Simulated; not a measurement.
A search over several starts for the lowest SCF solution of the cluster C5⁻ at the given spin, in a small basis.

```yaml
crystal:
  periodic: [false, false, false]
  atoms:
    - {symbol: C, position_ang: [-0.409040, -0.738472, 1.006162]}
    - {symbol: C, position_ang: [0.393323, 0.747704, -1.005612]}
    - {symbol: C, position_ang: [0.789340, 1.483374, -2.001682]}
    - {symbol: C, position_ang: [-0.806947, -1.473613, 2.001870]}
    - {symbol: C, position_ang: [0.033334, -0.018993, -0.000738]}
basis:
  gaussian: {orbitals: def2-SVP, initial_orbitals: start.molden}
total_charge: -1
magnetization: {spin_polarized: true, initial_magnetization: 1}
hamiltonian: {xc: pbe0, dispersion: d4}
output: {orbitals: {seedname: orbitals}}
```

The file start.molden holds the orbitals of an earlier run on this structure, at another level or in another basis.

```sh
$ dft run in.yaml --threads 4 --pin off --events-out ev --progress --plain --max-ram 3916MiB
```

It prints (some lines left out):

```
Functional definition: PBE0
  name "PBE0"
  cite "Adamo & Barone, J. Chem. Phys. 110, 6158 (1999) doi:10.1063/1.478522"
  cite "Perdew, Burke & Ernzerhof, Phys. Rev. Lett. 77, 3865 (1996) doi:10.1103/PhysRevLett.77.3865"
  parent pbe
  parameter a = 0.25
  parameter kappa = 0.804
  parameter beta = 0.06672455060314922
  exchange = (1 - a)*pbe_x(kappa = kappa, mu = beta*pi^2/3) + a*exact_x
  correlation = pbe_c(beta = beta)
728 factors; integrals over basis functions are off by at most 5.9e-4 eV
mean field evaluation 1: about -5050.9243 eV, gradient 1.2e2 eV
mean field evaluation 2: about -5089.0353 eV, gradient 6.2e1 eV
mean field evaluation 4: about -5149.3442 eV, gradient 2.5e1 eV
mean field evaluation 8: about -5167.6836 eV, gradient 9.6e-2 eV
mean field evaluation 16: about -5167.8499 eV, gradient 2.5e-3 eV
mean field evaluation 32: about -5167.8465 eV, gradient 5.8e-1 eV
mean field evaluation 64: about -5167.8498 eV, gradient 8.3e-3 eV
mean field -5167.84994255 eV, -189.9149824942 hartree, gradient 4.2e-6 eV, S^2 0.792032; 5 other end points of the search recorded, 0 dependent functions left out
reference -5167.84995738 eV, -189.9149830393 hartree; 16, 15 occupied and 54, 55 virtual orbitals, 728 factors
Total energy: -5167.95111164 eV, -189.9187003895 hartree
```

Hardware: 4 threads of Arm Neoverse V2 on a shared host. Wall time 2.7 s.

The structure comes from a short search, and lower isomers may exist.
